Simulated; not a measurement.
# SO (sulfur oxide) at UCCSDT/STO-3G

Aim: the energy change on altering one bond length of SO (sulfur oxide) at UCCSDT/STO-3G, from 2 runs. 

Program for the calculation: unnamed code.

47 further runs of the same task are left out: 7 that didn't finish, 40 set aside as unsound or not needed.

**Experimental background.**

Sulphur monoxide is a diatomic radical with a X ³Σ⁻ ground state. The ground-state values below come from millimetre-wave to terahertz rotational spectroscopy of the gas at room temperature, the radical being made in a DC discharge [1]. Their uncertainties are one standard deviation.

The rotational constant B of the ground vibrational level is 21523.55568 ± 0.00026 MHz for ³²S¹⁶O, 21102.73094 ± 0.00043 MHz for ³⁴S¹⁶O, 20677.80826 ± 0.00076 MHz for ³²S¹⁷O and 19929.27860 ± 0.00042 MHz for ³²S¹⁸O [1]. Zero-point vibration places B for the main species roughly 0.4% below the equilibrium constant, a difference far larger than the experimental error.

The electron spin-spin constant λ, equal to half the zero-field splitting parameter D, is 158254.386 ± 0.008 MHz (about 5.3 cm⁻¹) in ³²S¹⁶O and 158236.11 ± 0.04 MHz in ³²S¹⁸O [1]. For ¹⁷O in ³²S¹⁷O, the hyperfine structure gives a Fermi contact constant b_F of −39.784 ± 0.017 MHz, a dipolar constant c of 95.359 ± 0.030 MHz and a quadrupole coupling eQq of −3.737 ± 0.078 MHz [1].

Excited states of ³²S¹⁶O were measured by Fourier-transform ultraviolet absorption in a microwave discharge seeded with SO₂ [2]. The term energies of single vibrational levels, counted from the minimum of the ground-state potential, are 39491.262 ± 0.027 cm⁻¹ for A ³Π (v=2), 44954.26 ± 0.16 cm⁻¹ for B ³Σ⁻ (v=5) and 45420.583 ± 0.079 cm⁻¹ for C ³Π (v=1) [2]. They are therefore neither equilibrium term energies nor transition energies from the lowest level. The rotational constants of the same levels are 0.56824 ± 0.00010, 0.4738 ± 0.0005 and 0.56302 ± 0.00024 cm⁻¹ respectively [2].

The spin-orbit constant is 155.416 ± 0.016 cm⁻¹ in A (v=2) and −181.858 ± 0.092 cm⁻¹ in C (v=1), while λ is 3.051 ± 0.012 cm⁻¹ in B (v=8) [2]. The constants given for the B and C levels are deperturbed: the effect of interactions between levels has been removed through a model [2].

Morse potentials give equilibrium bond lengths of 1.77526 ± 0.00005 Å for the B state, valid up to v=14, and 1.65708 ± 0.00006 Å for the C state, valid up to v=4 [2]. Both lengths depend on the assumed form of the curve.

A further absorption band has been tentatively assigned to a ¹Π upper state. Under that assumption the state has an equilibrium term energy of 55397 ± 5 cm⁻¹, a harmonic wavenumber of 1321 ± 5 cm⁻¹ and an equilibrium rotational constant of 0.766 ± 0.010 cm⁻¹ [2]. These three constants stand or fall with the assignment.

Sources

[1] "Rare isotopic species of sulphur monoxide: the rotational spectrum in the THz region" (2015, arXiv:1509.06566)
[2] "Ultraviolet photoabsorption in the $B\,{}^3{\Sigma}^- - X\,{}^3{\Sigma}^-$ and $C\,{}^3{\Pi} - X\,{}^3{\Sigma}^-$ band systems of SO sulphur isotopologues" (2023, arXiv:2301.05230)

The runs below aren't set against these values.

## 1. The molecule

SO has 2 atoms, charge 0, and is taken as a triplet. SMILES: `O=S`. The bond length is the measured one.

Bond lengths: O1–S2 1.481 Å.

## 2. A single-point energy at UCCSDT/STO-3G

run.yaml reads:

```yaml
crystal:
  periodic: [false, false, false]
  atoms:
    - {symbol: O, position_ang: [0.000000, 0.000000, 0.000000]}
    - {symbol: S, position_ang: [0.000000, 0.000000, 1.481087]}
basis:
  gaussian:
    orbitals: STO-3G
magnetization:
  spin_polarized: true
  initial_magnetization: 2
correlation:
  method: ccsdt
  frozen_orbitals: {O: 1, S: 5}
accuracy: high
scf:
  omitted_lower_state_checks: [cluster_reference, increment]
```

Started as:

```
dft run run.yaml --threads 1 --pin off --max-ram 2610MiB --events-out events.jsonl --progress --plain --runs-dir runs
```

The program printed, cut to the lines that bear on the results:

```text
Warning: RAYON_NUM_THREADS=1 ignored (pool sized by the plan → 1); use --threads N
Functional definition: HF
  name "HF"
[...]
224 factors; integrals over basis functions are off by at most 1.8e-8 eV
[...]
mean field -12706.56588000 eV, -466.9576832704 hartree, gradient 2.1e-8 eV, S^2 2.004171; 0 other end points of the search recorded, 0 dependent functions left out
6 core orbitals not correlated: weight in the atoms' cores, before any rotation towards them, 1.000 or more for the frozen orbitals, at most 0.000 for the correlated occupied ones
reference -12706.56588000 eV, -466.9576832704 hartree; 7, 5 occupied and 1, 3 virtual orbitals, 224 factors
second order -1.60897005 eV of doubles, -0.00000000 eV of singles
cycle   1  -1.85060094 eV  change   -2.4e-1 eV  update   8.1e-2
[...]
cycle  22  -2.35765722 eV  change   4.3e-10 eV  update   1.1e-9
Total energy: -12708.92353722 eV, -467.0443255752 hartree
Checks for a lower state left out: cluster_reference, increment
```

It took 0.16 s on 1 thread of AMD EPYC 9R45 (Zen 5), shared host.

## 3. The distorted shape at the same level

run.yaml, as its differences from that of step 2:

```diff
@@ -3,3 +3,3 @@
   atoms:
-    - {symbol: O, position_ang: [0.000000, 0.000000, 0.000000]}
+    - {symbol: O, position_ang: [0.000000, 0.000000, -0.370313]}
     - {symbol: S, position_ang: [0.000000, 0.000000, 1.481087]}
```

Started as:

```
dft run run.yaml --threads 1 --pin off --max-ram 2610MiB --events-out events.jsonl --progress --plain --runs-dir runs
```

The program printed, cut to the lines that bear on the results:

```text
Warning: RAYON_NUM_THREADS=1 ignored (pool sized by the plan → 1); use --threads N
[... 2 set-up lines as earlier in the session ...]
[...]
221 factors; integrals over basis functions are off by at most 2.4e-8 eV
[...]
mean field -12706.16352929 eV, -466.9428971544 hartree, gradient 3.6e-8 eV, S^2 2.113662; 11 other end points of the search recorded, 0 dependent functions left out
6 core orbitals not correlated: weight in the atoms' cores, before any rotation towards them, 1.000 or more for the frozen orbitals, at most 0.000 for the correlated occupied ones
reference -12706.16352929 eV, -466.9428971544 hartree; 7, 5 occupied and 1, 3 virtual orbitals, 221 factors
second order -0.90895988 eV of doubles, -0.00000000 eV of singles
cycle   1  -1.18189908 eV  change   -2.7e-1 eV  update   9.1e-2
[...]
cycle  43  -2.27962754 eV  change  -1.9e-10 eV  update  4.8e-10
Total energy: -12708.44315683 eV, -467.0266719212 hartree
Checks for a lower state left out: cluster_reference, increment
```

It took 0.24 s on 1 thread of AMD EPYC 9R45 (Zen 5), shared host.

## 4. What came out

At UCCSDT/STO-3G, 6 core orbitals frozen:

| quantity | value |
| --- | --- |
| first shape: total energy | -467.04433 Eh |
| first shape: correlation energy (6 core orbitals frozen) | -86.6 mEh |
| first shape: ⟨S²⟩ of the reference determinant | 2.004 |
| first shape: T1 diagnostic | 0.059 |
| distorted shape: total energy | -467.02667 Eh |
| distorted shape: correlation energy (6 core orbitals frozen) | -83.8 mEh |
| distorted shape: ⟨S²⟩ of the reference determinant | 2.114 |
| distorted shape: T1 diagnostic | 0.109 |
| energy change with the O1–S2 bond stretched from 1.481 to 1.851 Å | 0.480 eV |

In words: With the O1–S2 bond stretched from 1.481 to 1.851 Å the energy rises by 0.48 eV (46.3 kJ/mol). The first shape isn't relaxed at this level, so the change isn't measured from a minimum. The minimal basis adds a large error of its own. The T1 diagnostic (first shape) of 0.059 is above the customary mark for such species, so a single reference may not serve. ⟨S²⟩ (distorted shape) is 2.11 where a pure triplet has 2.00: the reference is spin-contaminated. The T1 diagnostic (distorted shape) of 0.109 is above the customary mark for such species, so a single reference may not serve.
